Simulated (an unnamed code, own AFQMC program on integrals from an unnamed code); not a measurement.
# H₂O₂ (triplet): quantum Monte Carlo beside coupled cluster at scale of all distances = 2.435, cc-pVDZ

How near does AFQMC come to the top of the ladder for H₂O₂ (triplet)?

Method: cc-pVDZ, frozen cores; program: unnamed code, Gaussian basis, and an in-house AFQMC program on its integrals; all values are calculated.

The runs, in order: PBE (unrestricted); r2SCAN (unrestricted); PBE0 (unrestricted); B3LYP (unrestricted); wB97M-V (unrestricted); B2PLYP (unrestricted); CCSD(T) on UHF; CCSDT(Q) on UHF; Phaseless AFQMC, CISD trial on UHF; Phaseless AFQMC, single-determinant trial on UHF; CCSD(T) on ROHF; Phaseless AFQMC, CISD trial on ROHF; Phaseless AFQMC, single-determinant trial on ROHF.

5 further runs of the same task are left out: 5 that didn't finish. Runs told in other sessions of the task aren't counted.

### Step 1. The geometry

The geometry derives from a PBE0/def2-TZVP stationary point (not a proven minimum). All distances are scaled together.

4 atoms, charge 0, spin multiplicity 3.

Atoms are counted from 1 here; the program's logs count them from 0.

No contacts short enough for the rule that draws bonds.

### Step 2. PBE (unrestricted)

Contents of in.yaml:

```yaml
crystal:
  periodic: [false, false, false]
  atoms:
    - {symbol: O, position_ang: [0.000000, -0.279618, 2.276051]}
    - {symbol: O, position_ang: [0.000000, 0.279618, -2.276051]}
    - {symbol: H, position_ang: [0.000000, 2.073875, 2.455023]}
    - {symbol: H, position_ang: [0.000000, -2.073875, -2.455023]}
basis:
  gaussian: {orbitals: cc-pVDZ}
magnetization: {spin_polarized: true, initial_magnetization: 2}
hamiltonian: {xc: {name: PBE}}
output: {orbitals: {seedname: orbitals}}
```

Launch:

```
$ dft run in.yaml --threads 1 --pin off --events-out ev --progress --plain --max-ram 1382MiB
```

Log:

```text
Functional definition: PBE
  name "PBE"
  cite "Perdew, Burke & Ernzerhof, Phys. Rev. Lett. 77, 3865 (1996) doi:10.1103/PhysRevLett.77.3865"
  parent pbe
  parameter kappa = 0.804
  parameter beta = 0.06672455060314922
  exchange = pbe_x(kappa = kappa, mu = beta*pi^2/3)
  correlation = pbe_c(beta = beta)
386 factors; their error is unknown
mean field evaluation 1: about -4091.3623 eV, gradient 4.4e1 eV
mean field evaluation 2: about -4045.3318 eV, gradient 9.6e1 eV
mean field evaluation 4: about -4095.9115 eV, gradient 3.1e1 eV
mean field evaluation 8: about -4097.3615 eV, gradient 3.2e1 eV
mean field evaluation 16: about -4108.3625 eV, gradient 6.0e-2 eV
mean field evaluation 32: about -4108.3702 eV, gradient 2.2e-5 eV
mean field evaluation 64: about -4107.9283 eV, gradient 2.0e-3 eV
mean field evaluation 96: about -4107.8534 eV, gradient 4.6e0 eV
mean field evaluation 128: about -4108.3697 eV, gradient 9.0e-2 eV
mean field evaluation 160: about -4108.3697 eV, gradient 5.8e-3 eV
mean field evaluation 192: about -4108.3700 eV, gradient 4.6e-4 eV
mean field evaluation 224: about -4108.3692 eV, gradient 4.8e-1 eV
mean field evaluation 256: about -4108.2780 eV, gradient 9.0e-1 eV
mean field evaluation 288: about -4107.6220 eV, gradient 4.7e0 eV
mean field evaluation 320: about -4108.3697 eV, gradient 2.0e-1 eV
mean field evaluation 352: about -4108.3693 eV, gradient 6.7e-3 eV
mean field -4108.37024774 eV, -150.9798218511 hartree, gradient 8.5e-6 eV, S^2 3.662757; 28 other end points of the search recorded, 0 dependent functions left out
reference -4108.37028474 eV, -150.9798232107 hartree; 10, 8 occupied and 28, 30 virtual orbitals, 386 factors
Total energy: -4108.37028474 eV, -150.9798232107 hartree
```

Wall time 16 s (1 thread of Intel Xeon Platinum 8375C at 2.90GHz (Ice Lake), shared host).

From the report: ⟨S²⟩ of the determinant 3.663 (pure triplet: 2.00). The determinant of PBE (⟨S²⟩ 3.66) is far from a pure spin state, so its energy mixes those of several spin states; that is harmless only where they are near-degenerate.

### Step 3. r2SCAN (unrestricted)

in.yaml, as its differences from that of step 2:

```diff
@@ -10,3 +10,2 @@
 magnetization: {spin_polarized: true, initial_magnetization: 2}
-hamiltonian: {xc: {name: PBE}}
-output: {orbitals: {seedname: orbitals}}
+hamiltonian: {xc: {name: r2SCAN}}
```

Same command.

Log, shortened:

```text
Functional definition: r2SCAN
  name "r2SCAN"
  cite "Furness, Kaplan, Ning, Perdew & Sun, J. Phys. Chem. Lett. 11, 8208 (2020) doi:10.1021/acs.jpclett.0c02405"
  cite "Furness, Kaplan, Ning, Perdew & Sun, J. Phys. Chem. Lett. 11, 9248 (2020) doi:10.1021/acs.jpclett.0c03077"
  parent r2scan
[...]
386 factors; their error is unknown
[...]
mean field -4111.07989151 eV, -151.0793994228 hartree, gradient 4.5e-8 eV, S^2 3.746987; 23 other end points of the search recorded, 0 dependent functions left out
reference -4111.07990310 eV, -151.0793998489 hartree; 10, 8 occupied and 28, 30 virtual orbitals, 386 factors
Total energy: -4111.07990310 eV, -151.0793998489 hartree
```

Wall time 43 s (1 thread of Intel Xeon Platinum 8375C at 2.90GHz (Ice Lake), shared host).

From the report: ⟨S²⟩ of the determinant 3.747 (pure triplet: 2.00). The determinant of r2SCAN (⟨S²⟩ 3.75) is far from a pure spin state, so its energy mixes those of several spin states; that is harmless only where they are near-degenerate.

### Step 4. PBE0 (unrestricted)

in.yaml, as its differences from that of step 3:

```diff
@@ -10,2 +10,3 @@
 magnetization: {spin_polarized: true, initial_magnetization: 2}
-hamiltonian: {xc: {name: r2SCAN}}
+hamiltonian: {xc: {name: PBE0}}
+output: {orbitals: {seedname: orbitals}}
```

The command is unchanged.

Log, shortened:

```text
Functional definition: PBE0
  name "PBE0"
  cite "Adamo & Barone, J. Chem. Phys. 110, 6158 (1999) doi:10.1063/1.478522"
  cite "Perdew, Burke & Ernzerhof, Phys. Rev. Lett. 77, 3865 (1996) doi:10.1103/PhysRevLett.77.3865"
  parent pbe
[...]
344 factors; integrals over basis functions are off by at most 1.5e-3 eV
[...]
mean field -4108.86661986 eV, -150.9980631900 hartree, gradient 9.2e-6 eV, S^2 3.820309; 16 other end points of the search recorded, 0 dependent functions left out
reference -4108.86664916 eV, -150.9980642666 hartree; 10, 8 occupied and 28, 30 virtual orbitals, 344 factors
Total energy: -4108.86664916 eV, -150.9980642666 hartree
```

It took 18 s on 1 thread of Intel Xeon Platinum 8375C at 2.90GHz (Ice Lake), shared host.

From the report: ⟨S²⟩ of the determinant 3.820 (pure triplet: 2.00). The determinant of PBE0 (⟨S²⟩ 3.82) is far from a pure spin state, so its energy mixes those of several spin states; that is harmless only where they are near-degenerate.

### Step 5. B3LYP (unrestricted)

in.yaml, as its differences from that of step 4:

```diff
@@ -10,3 +10,2 @@
 magnetization: {spin_polarized: true, initial_magnetization: 2}
-hamiltonian: {xc: {name: PBE0}}
-output: {orbitals: {seedname: orbitals}}
+hamiltonian: {xc: {name: B3LYP}}
```

Launched as before.

Log, shortened:

```text
Functional definition: B3LYP
  name "B3LYP"
  cite "Stephens, Devlin, Chabalowski & Frisch, J. Phys. Chem. 98, 11623 (1994) doi:10.1021/j100096a001"
  cite "Becke, Phys. Rev. A 38, 3098 (1988) doi:10.1103/PhysRevA.38.3098"
  cite "Lee, Yang & Parr, Phys. Rev. B 37, 785 (1988) doi:10.1103/PhysRevB.37.785"
  cite "Vosko, Wilk & Nusair, Can. J. Phys. 58, 1200 (1980) doi:10.1139/p80-159"
[...]
344 factors; integrals over basis functions are off by at most 1.5e-3 eV
[...]
mean field -4113.14289249 eV, -151.1552133105 hartree, gradient 2.1e-6 eV, S^2 3.758234; 17 other end points of the search recorded, 0 dependent functions left out
reference -4113.14315133 eV, -151.1552228228 hartree; 10, 8 occupied and 28, 30 virtual orbitals, 344 factors
Total energy: -4113.14315133 eV, -151.1552228228 hartree
```

It took 21 s on 1 thread of Intel Xeon Platinum 8375C at 2.90GHz (Ice Lake), shared host.

From the report: ⟨S²⟩ of the determinant 3.758 (pure triplet: 2.00). The determinant of B3LYP (⟨S²⟩ 3.76) is far from a pure spin state, so its energy mixes those of several spin states; that is harmless only where they are near-degenerate.

### Step 6. wB97M-V (unrestricted)

in.yaml, as its differences from that of step 5:

```diff
@@ -10,2 +10,3 @@
 magnetization: {spin_polarized: true, initial_magnetization: 2}
-hamiltonian: {xc: {name: B3LYP}}
+hamiltonian: {xc: {name: wB97M-V}}
+output: {orbitals: {seedname: orbitals}}
```

The command is unchanged.

Log, shortened:

```text
Functional definition: wB97M-V
  name "wB97M-V"
  cite "Mardirossian & Head-Gordon, J. Chem. Phys. 144, 214110 (2016) doi:10.1063/1.4952647"
  cite "Becke, J. Chem. Phys. 107, 8554 (1997) doi:10.1063/1.475007"
  cite "Vydrov & Van Voorhis, J. Chem. Phys. 133, 244103 (2010) doi:10.1063/1.3521275"
  # Of w^i u^j: cxij and so on, Table III.
[...]
  gx(w, u) = 1 - cx + cx01*u + cx10*w
  gss(w, u) = css00 + css04*u^4 + css10*w + css20*w^2 + css43*w^4*u^3
  gos(w, u) = cos00 + cos10*w + (cos20 + cos21*u)*w^2 + (cos60 + cos61*u)*w^6
[...]
      + integral(e_c_pw_mod_opposite_spin*gos(b97_w_opposite, b97_u_opposite)) + vv10(b, c)
344 factors; integrals over basis functions are off by at most 1.5e-3 eV
90 factors; integrals over basis functions are off by at most 9.2e-5 eV
[...]
mean field -4111.42854629 eV, -151.0922122498 hartree, gradient 4.8e-6 eV, S^2 3.818463; 11 other end points of the search recorded, 0 dependent functions left out
reference -4111.42857958 eV, -151.0922134731 hartree; 10, 8 occupied and 28, 30 virtual orbitals, 344 factors
Total energy: -4111.42857958 eV, -151.0922134731 hartree
```

Run time: 82 s. Hardware: 1 thread of Intel Xeon Platinum 8375C at 2.90GHz (Ice Lake), shared host.

From the report: ⟨S²⟩ of the determinant 3.818 (pure triplet: 2.00). The determinant of wB97M-V (⟨S²⟩ 3.82) is far from a pure spin state, so its energy mixes those of several spin states; that is harmless only where they are near-degenerate.

### Step 7. B2PLYP (unrestricted)

in.yaml, as its differences from that of step 6:

```diff
@@ -10,3 +10,3 @@
 magnetization: {spin_polarized: true, initial_magnetization: 2}
-hamiltonian: {xc: {name: wB97M-V}}
-output: {orbitals: {seedname: orbitals}}
+hamiltonian: {xc: {name: B2PLYP}}
+correlation: {electrons: outside_noble_gas}
```

Same command.

Log, shortened:

```text
Functional definition: B2PLYP
  name "B2PLYP"
  cite "Grimme, J. Chem. Phys. 124, 034108 (2006) doi:10.1063/1.2148954"
  cite "Becke, Phys. Rev. A 38, 3098 (1988) doi:10.1103/PhysRevA.38.3098"
  cite "Lee, Yang & Parr, Phys. Rev. B 37, 785 (1988) doi:10.1103/PhysRevB.37.785"
[...]
344 factors; integrals over basis functions are off by at most 1.5e-3 eV
[...]
mean field -4108.03683575 eV, -150.9675691864 hartree, gradient 2.0e-10 eV, S^2 3.893378; 21 other end points of the search recorded, 0 dependent functions left out
2 core orbitals not correlated: weight in the atoms' cores, before any rotation towards them, 1.000 or more for the frozen orbitals, at most 0.000 for the correlated occupied ones
reference -4108.03700436 eV, -150.9675753828 hartree; 8, 6 occupied and 28, 30 virtual orbitals, 344 factors
second order -6.62786371 eV of doubles, -0.00000000 eV of singles
Total energy: -4109.82652756 eV, -151.0333391475 hartree
```

Run time: 33 s. Hardware: 1 thread of Intel Xeon Platinum 8375C at 2.90GHz (Ice Lake), shared host.

From the report: ⟨S²⟩ of the determinant 3.893 (pure triplet: 2.00). The determinant of B2PLYP (⟨S²⟩ 3.89) is far from a pure spin state, so its energy mixes those of several spin states; that is harmless only where they are near-degenerate.

### Step 8. CCSD(T) on UHF

in.yaml, as its differences from that of step 7:

```diff
@@ -10,3 +10,2 @@
 magnetization: {spin_polarized: true, initial_magnetization: 2}
-hamiltonian: {xc: {name: B2PLYP}}
-correlation: {electrons: outside_noble_gas}
+correlation: {method: ccsd_t, electrons: outside_noble_gas, hamiltonian_folder: ham}
```

Launched as before.

Log, shortened:

```text
Functional definition: HF
  name "HF"
  cite "Fock, Z. Phys. 61, 126 (1930) doi:10.1007/BF01340294"
  parent pbe
[...]
344 factors; integrals over basis functions are off by at most 1.5e-3 eV
[...]
mean field -4097.58519226 eV, -150.5834783727 hartree, gradient 6.7e-10 eV, S^2 3.956263; 102 other end points of the search recorded, 0 dependent functions left out
determinant -4097.58519226 eV, -150.5834783727 hartree, with singles and doubles -4104.03092670 eV, -150.8203547441 hartree
determinant -4097.58501896 eV, -150.5834720041 hartree, with singles and doubles -4104.03077932 eV, -150.8203493280 hartree
determinant -4097.58307209 eV, -150.5834004578 hartree, with singles and doubles -4104.02895747 eV, -150.8202823763 hartree
determinant -4097.58143648 eV, -150.5833403501 hartree, with singles and doubles -4104.02712109 eV, -150.8202148905 hartree
[...]
determinant -4097.33650498 eV, -150.5743392838 hartree, with singles and doubles -4103.75449099 eV, -150.8101959192 hartree
determinant -4097.32642062 eV, -150.5739686900 hartree, with singles and doubles -4103.72832671 eV, -150.8092343998 hartree
determinant -4097.32449937 eV, -150.5738980857 hartree, with singles and doubles -4103.72639059 eV, -150.8091632484 hartree
2 core orbitals not correlated: weight in the atoms' cores, before any rotation towards them, 1.000 or more for the frozen orbitals, at most 0.000 for the correlated occupied ones
reference -4097.58519226 eV, -150.5834783727 hartree; 8, 6 occupied and 28, 30 virtual orbitals, 344 factors
second order -5.60468757 eV of doubles, -0.00000000 eV of singles
cycle   1  -6.46095727 eV  change    2.5e-6 eV  update   2.2e-6
perturbative correction -0.05795745 eV, -0.0021298968 hartree
WARN: the results are in doubt because among natural orbitals the method converges to other amplitudes
Total energy: -4104.10410698 eV, -150.8230440698 hartree
In doubt: among natural orbitals the method converges to other amplitudes
```

Run time: 39 s. Hardware: 1 thread of Intel Xeon Platinum 8375C at 2.90GHz (Ice Lake), shared host.

From the report: ⟨S²⟩ of the determinant 3.956 (pure triplet: 2.00); correlation -6.5189 eV; T1 0.012; largest double amplitude 0.07. The determinant of CCSD(T) (⟨S²⟩ 3.96) is far from a pure spin state, so its energy mixes those of several spin states; high orders of coupled cluster remove much of that, low ones don't. The program marks this result as in doubt; its last lines say why.

This run also writes the integrals to the folder ham.

### Step 9. CCSDT(Q) on UHF

in.yaml, as its differences from that of step 8:

```diff
@@ -10,2 +10,2 @@
 magnetization: {spin_polarized: true, initial_magnetization: 2}
-correlation: {method: ccsd_t, electrons: outside_noble_gas, hamiltonian_folder: ham}
+correlation: {method: ccsdt_q, electrons: outside_noble_gas}
```

Launched as before.

Log, shortened:

```text
Functional definition: HF
  name "HF"
  cite "Fock, Z. Phys. 61, 126 (1930) doi:10.1007/BF01340294"
  parent pbe
[...]
530 factors; integrals over basis functions are off by at most 1.9e-7 eV
[...]
mean field -4097.58522075 eV, -150.5834794195 hartree, gradient 6.8e-10 eV, S^2 3.956264; 105 other end points of the search recorded, 0 dependent functions left out
determinant -4097.58522075 eV, -150.5834794195 hartree, with singles and doubles -4104.03095718 eV, -150.8203558641 hartree
determinant -4097.58504745 eV, -150.5834730507 hartree, with singles and doubles -4104.03080971 eV, -150.8203504449 hartree
determinant -4097.58310042 eV, -150.5834014989 hartree, with singles and doubles -4104.02898797 eV, -150.8202834971 hartree
determinant -4097.58146522 eV, -150.5833414064 hartree, with singles and doubles -4104.02715188 eV, -150.8202160221 hartree
[...]
determinant -4097.33656016 eV, -150.5743413114 hartree, with singles and doubles -4103.75455034 eV, -150.8101981003 hartree
determinant -4097.32648769 eV, -150.5739711549 hartree, with singles and doubles -4103.72839825 eV, -150.8092370287 hartree
determinant -4097.32456636 eV, -150.5739005473 hartree, with singles and doubles -4103.72646203 eV, -150.8091658741 hartree
2 core orbitals not correlated: weight in the atoms' cores, before any rotation towards them, 1.000 or more for the frozen orbitals, at most 0.000 for the correlated occupied ones
reference -4097.58522075 eV, -150.5834794195 hartree; 8, 6 occupied and 28, 30 virtual orbitals, 530 factors
second order -5.60470029 eV of doubles, -0.00000000 eV of singles
cycle   1  -6.26802736 eV  change   -6.6e-1 eV  update   3.9e-2
[...]
cycle  79  -6.63920755 eV  change   -1.2e-8 eV  update   1.4e-6
perturbative correction -0.01603726 eV, -0.0005893585 hartree
Total energy: -4104.24046556 eV, -150.8280551551 hartree
```

It took 2.8 min on 1 thread of Intel Xeon Platinum 8375C at 2.90GHz (Ice Lake), shared host; peak memory 0.67 GiB.

From the report: ⟨S²⟩ of the determinant 3.956 (pure triplet: 2.00); correlation -6.6552 eV; T1 0.037; largest double amplitude 0.44. The determinant of CCSDT(Q) (⟨S²⟩ 3.96) is far from a pure spin state, so its energy mixes those of several spin states; high orders of coupled cluster remove much of that, low ones don't.

### Step 10. Phaseless AFQMC, CISD trial on UHF

It reads the integrals that the CCSD(T) run on this determinant wrote.

Launch:

```
$ afqmc ham --method phaseless --trial cisd --walkers 60 --populations 1 --least-time 40 --time-step 0.005 --steps-per-block 50 --equilibration-blocks 40 --max-blocks 300 --target-error 0.0009 --factor-cut 1e-05 --start spin_pure --seed 2274 --release-times 0.24,0.51,0.99,1.62,2.4 --release-step 0.03 --release-every 4 --taylor-order 6
```

Log:

```text
orbitals 36  electrons 8 6  factors 192 of 344
reference energy -150.58347837 Eh
CCSD correlation -0.23743582 Eh in 16 cycles, weight of the determinant in the CISD state 0.9267
energy of the start -150.784053 Eh
 block  time / (1/Eh)  mean weight  energy / Eh
     1     0.250  1.0002  -150.815621
     2     0.500  0.9993  -150.823402
     3     0.750  1.0034  -150.825395
     4     1.000  0.9989  -150.827452
     5     1.250  0.9980  -150.830477
     6     1.500  1.0023  -150.828725
     7     1.750  1.0010  -150.831649
     8     2.000  1.0028  -150.828664
     9     2.250  0.9990  -150.829675
    10     2.500  1.0000  -150.831060
    11     2.750  0.9997  -150.835007
    16     4.000  1.0017  -150.828196
    21     5.250  0.9995  -150.829838
    26     6.500  0.9999  -150.829418
    31     7.750  1.0011  -150.824559
    36     9.000  0.9964  -150.820343
    41    10.250  1.0007  -150.823510
    46    11.500  1.0017  -150.824933
    51    12.750  1.0005  -150.829521
    56    14.000  1.0004  -150.822326
    61    15.250  1.0013  -150.829698
    66    16.500  1.0019  -150.829119
    71    17.750  1.0002  -150.829457
    76    19.000  0.9998  -150.831553
    81    20.250  1.0017  -150.847950
    86    21.500  1.0047  -150.821411
    91    22.750  1.0042  -150.825318
    96    24.000  1.0010  -150.823318
   101    25.250  1.0024  -150.829249
   106    26.500  1.0018  -150.825369
   111    27.750  0.9999  -150.834421
   116    29.000  0.9994  -150.825108
   121    30.250  1.0020  -150.828089
   126    31.500  1.0009  -150.843741
   131    32.750  1.0007  -150.826320
   136    34.000  0.9989  -150.832762
   141    35.250  1.0008  -150.834260
   146    36.500  0.9981  -150.840529
   151    37.750  0.9997  -150.827722
   156    39.000  1.0009  -150.833652
   161    40.250  0.9996  -150.829029
   166    41.500  1.0020  -150.822067
   171    42.750  0.9994  -150.825156
   176    44.000  0.9867  -150.830831
   181    45.250  0.9970  -150.819963
   186    46.500  0.9988  -150.829666
   191    47.750  1.0024  -150.822859
   196    49.000  0.9976  -150.828957
blocks merged  error / Eh  count
     1  0.000347  160
     2  0.000411  80
     4  0.000427  40
     8  0.000359  20
    16  0.000430  10
released: time / (1/Eh)  energy / Eh  error  mean overlap
  0.24  -150.828982  0.000709  0.9901
  0.51  -150.828842  0.000762  0.9874
  0.99  -150.826702  0.000810  1.0568
  1.62  -150.828577  0.001038  1.0364
  2.40  -150.826481  0.002740  1.1002
energy -150.827627 +/- 0.000427 Eh
```

Energy -4104.2288 ± 0.0116 eV. Caveats: constraint bias not in the error; other amplitudes.

### Step 11. Phaseless AFQMC, single-determinant trial on UHF

It reads the integrals that the CCSD(T) run on this determinant wrote.

Launch:

```
$ afqmc ham --method phaseless --trial hf --walkers 120 --populations 1 --least-time 40 --time-step 0.005 --steps-per-block 20 --equilibration-blocks 160 --max-blocks 600 --target-error 0.0027 --factor-cut 1e-05 --start spin_pure --seed 2119 --taylor-order 6
```

Log:

```text
orbitals 36  electrons 8 6  factors 192 of 344
reference energy -150.58347837 Eh
CCSD correlation -0.23743582 Eh in 16 cycles, weight of the determinant in the CISD state 0.9267
energy of the start -150.591786 Eh
 block  time / (1/Eh)  mean weight  energy / Eh
     1     0.100  1.0023  -150.670852
     2     0.200  1.0019  -150.732358
     3     0.300  1.0004  -150.769961
     4     0.400  1.0023  -150.781093
     5     0.500  1.0016  -150.810157
     6     0.600  1.0016  -150.824060
     7     0.700  0.9997  -150.838359
     8     0.800  0.9999  -150.842840
     9     0.900  0.9996  -150.830704
    10     1.000  1.0014  -150.851742
    15     1.500  0.9971  -150.844494
    29     2.900  0.9990  -150.838385
    43     4.300  0.9992  -150.857638
    57     5.700  0.9996  -150.840054
    71     7.100  1.0033  -150.854045
    85     8.500  1.0000  -150.822515
    99     9.900  0.9966  -150.820782
   113    11.300  1.0007  -150.817837
   127    12.700  0.9983  -150.827932
   141    14.100  1.0004  -150.833857
   155    15.500  1.0018  -150.837630
   169    16.900  0.9961  -150.827541
   183    18.300  0.9983  -150.814268
   197    19.700  1.0015  -150.822385
   211    21.100  1.0037  -150.811704
   225    22.500  1.0015  -150.843180
   239    23.900  1.0001  -150.820017
   253    25.300  1.0009  -150.798730
   267    26.700  0.9986  -150.843497
   281    28.100  1.0040  -150.843917
   295    29.500  1.0018  -150.830522
   309    30.900  1.0017  -150.855082
   323    32.300  0.9981  -150.815528
   337    33.700  0.9989  -150.831538
   351    35.100  0.9981  -150.849428
   365    36.500  0.9980  -150.802147
   379    37.900  1.0010  -150.838945
   393    39.300  1.0033  -150.799801
   407    40.700  1.0013  -150.822976
   421    42.100  1.0001  -150.837946
   435    43.500  1.0010  -150.829387
   449    44.900  1.0020  -150.828368
   463    46.300  0.9988  -150.828949
   477    47.700  0.9998  -150.823329
   491    49.100  1.0021  -150.834129
   505    50.500  1.0003  -150.798617
   519    51.900  1.0017  -150.834657
   533    53.300  0.9985  -150.816774
   547    54.700  0.9988  -150.830212
blocks merged  error / Eh  count
     1  0.000942  400
     2  0.001236  200
     4  0.001558  100
     8  0.001853  50
    16  0.002220  25
    32  0.002268  12
energy -150.825534 +/- 0.002220 Eh
```

Energy -4104.1719 ± 0.0604 eV. Caveats: constraint bias not in the error; other amplitudes.

[end of part 1 of 2]
